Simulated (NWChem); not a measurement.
# C3H2O (2-cyclopropen-1-one): HF/def2-SVPD

What is the vertical singlet–triplet gap of C3H2O (2-cyclopropen-1-one) at HF/def2-SVPD? 

The calculation is run with NWChem 7.3.0.

5 further runs of the same task are left out: 5 set aside as unsound or not needed. Runs told in other sessions of the task aren't counted.

**Experimental background.**

Millimetre and submillimetre rotational spectroscopy of the gas gives, for the main isotopolog in its ground vibrational state, A₀ = 32040.6859 ± 0.0005 MHz and B₀ = 7825.00076 ± 0.00005 MHz [1]. These constants, like those below, refer to Watson's S reduction, and the uncertainties are one standard deviation [1].

Millimetre spectra of samples with natural isotopic composition give B₀ = 7816.5529 ± 0.0002 MHz with ¹³C at the carbonyl carbon, 7709.4761 ± 0.0001 MHz with ¹³C at one of the CH carbons, and 7344.8771 ± 0.0003 MHz with ¹⁸O [1]. For deuterium-enriched samples, A₀, B₀ and C₀ are 28049.092 ± 0.003, 7510.3156 ± 0.0001 and 5916.1823 ± 0.0001 MHz for the singly deuterated species, and 24535.524 ± 0.001, 7254.9417 ± 0.0001 and 5591.7853 ± 0.0001 MHz for the doubly deuterated one [1].

All these constants are averaged over zero-point vibration. For the main isotopolog, the equilibrium geometry given below implies static A and B values roughly half a per cent above the measured ones, a shift that far exceeds the experimental uncertainties.

A structure fit to the rotational constants of six isotopologs, with vibrational corrections calculated by all-electron MP2, gives semi-empirical equilibrium bond lengths of 120.05 ± 0.12 pm for C=O, 142.87 ± 0.10 pm for C–C, 134.468 ± 0.004 pm for C=C and 107.85 ± 0.02 pm for C–H [1]. The ring angle at the carbonyl carbon is 56.14 ± 0.04°, and the angle between the C–C and C–H bonds at a CH carbon is 153.73 ± 0.03° [1].

This geometry can be compared directly with an optimised structure, but it is not purely experimental, and the standard deviations of the fit may not cover errors in the calculated corrections. The C=O and C–C lengths are the least certain of the four, probably because the carbonyl carbon lies near the centre of mass: ¹³C substitution there lowers B₀ by only 8.448 MHz.

The dipole moment, quoted from earlier work, is 4.39 D and lies along the a axis, which coincides with the CO bond [1].

Sources

[1] "Rotational spectroscopy of isotopic cyclopropenone, $c$-H$_2$C$_3$O, and determination of its equilibrium structure" (2021, arXiv:2102.03570)

The runs below aren't set against these values.

## Step 1: The structure to begin with

C3H2O has 6 atoms, charge 0, and is taken as a singlet. SMILES: `O=c1cc1`. Geometry: relaxed at PBE0-D4/def2-TZVP.

Bond lengths: O1–C2 1.196 Å, C2–C3 1.424 Å, C2–C4 1.424 Å, C3–C4 1.339 Å, C3–H5 1.083 Å, C4–H6 1.083 Å. Angles: O1–C2–C3 152.0°, O1–C2–C4 152.0°, C3–C2–C4 56.1°, C2–C3–C4 62.0°, C2–C4–C3 62.0°, C2–C3–H5 154.0°, C4–C3–H5 144.1°, C2–C4–H6 154.0°, C3–C4–H6 144.1°.

## Step 2: Energy and gradient at HF/def2-SVPD

struct.xyz

```xyz
6
C3H2O hf
O     -0.019410    -1.860760     0.851810
C     -0.008060    -0.772930     0.353820
C      0.589100     0.229390    -0.462270
C     -0.581400     0.509900     0.123850
H      1.361720     0.623210    -1.110520
H     -1.341940     1.271190     0.243330
```

struct.nw

```
start struct
title "C3H2O hf"
memory 2200 mb
charge 0

geometry units angstrom noautosym nocenter noautoz
  load format xyz struct.xyz
end

basis "ao basis" spherical bse
  * library def2-SVPD
end

scf
  singlet
  rhf
  thresh 1e-08
  maxiter 80
  print medium
end

task scf gradient
```

On the command line:

```bash
$ nwchem struct.nw > struct.out
```

Output:

```text
[...]
  functions       =    99
[...]
  wavefunction    = RHF
[...]
         Total SCF energy =   -189.398510311359
      One-electron energy =   -446.949876860616
      Two-electron energy =    161.511896640842
 Nuclear repulsion energy =     96.039469908414
        Time for solution =     15.3s
[...]
                         RHF ENERGY GRADIENTS
    atom               coordinates                        gradient
                 x          y          z           x          y          z
   1 O      -0.036680  -3.516327   1.609687   -0.000200  -0.019085   0.008738
   2 C      -0.015231  -1.460626   0.668623    0.000038   0.003402  -0.001561
   3 C       1.113238   0.433484  -0.873564    0.010258   0.002462  -0.007356
   4 C      -1.098687   0.963571   0.234043   -0.010161   0.007349   0.002868
   5 H       2.573278   1.177696  -2.098579    0.001239   0.002646  -0.001949
   6 H      -2.535899   2.402201   0.459827   -0.001174   0.003226  -0.000740
[...]
```

Wall time 19 s (1 thread of AMD EPYC 7B13 (Zen 3), shared host); peak memory 0.1 GiB.

## Step 3: The triplet: a single-point energy at UHF/def2-SVPD

test.nw

```
start test
title "C3H2O"
memory stack 880 mb heap 220 mb global 1100 mb
charge 0

geometry units angstroms noautosym nocenter noautoz
  O     -0.019410    -1.860760     0.851810
  C     -0.008060    -0.772930     0.353820
  C      0.589100     0.229390    -0.462270
  C     -0.581400     0.509900     0.123850
  H      1.361720     0.623210    -1.110520
  H     -1.341940     1.271190     0.243330
end

basis spherical bse
  * library def2-SVPD
end

scf
  triplet
  uhf
  thresh 1e-08
  maxiter 80
end

task scf
```

On the command line:

```bash
$ nwchem test.nw > test.out
```

Output:

```text
[...]
  functions       =    99
[...]
  wavefunction    = UHF
[...]
         Total SCF energy =   -189.269369993935
      One electron energy =   -446.185119460106
      Two electron energy =    160.876279557756
 Nuclear repulsion energy =     96.039469908414
                       Sz =      1.0000
                 Sz(Sz+1) =      2.0000
                      S^2 =      2.1105
[...]
```

Run time: 35 s. Hardware: 1 thread of AMD EPYC 7B13 (Zen 3), shared host; peak memory 0.1 GiB.

## Step 4: Outcome

Level: HF/def2-SVPD.

| quantity | value |
| --- | --- |
| singlet: total energy | -189.39851 Eh |
| singlet: dipole moment | 4.99 D |
| singlet: HOMO energy | -10.80 eV |
| singlet: LUMO energy | 2.35 eV |
| singlet: HOMO–LUMO gap | 13.15 eV |
| singlet: largest force on an atom | 1.079 eV/Å |
| triplet: total energy | -189.26937 Eh |
| triplet: dipole moment | 0.75 D |
| triplet: HOMO energy (highest over α and β) | -6.31 eV |
| triplet: LUMO energy (lowest over α and β) | 0.32 eV |
| triplet: ⟨S²⟩ | 2.111 |
| vertical energy of the triplet above the singlet | 3.514 eV |

At this shape the triplet lies 3.51 eV (339 kJ/mol) above the singlet. The largest force (singlet) is 1.08 eV/Å: the shape isn't a stationary point for this species at this level. Mulliken charges (singlet) run from -0.69 on O1 to +0.77 on C2; in a basis this large or diffuse they mean little. ⟨S²⟩ (triplet) is 2.11 where a pure triplet has 2.00: the reference is spin-contaminated. Mulliken charges (triplet) run from -0.36 on O1 to +0.48 on C2; in a basis this large or diffuse they mean little.
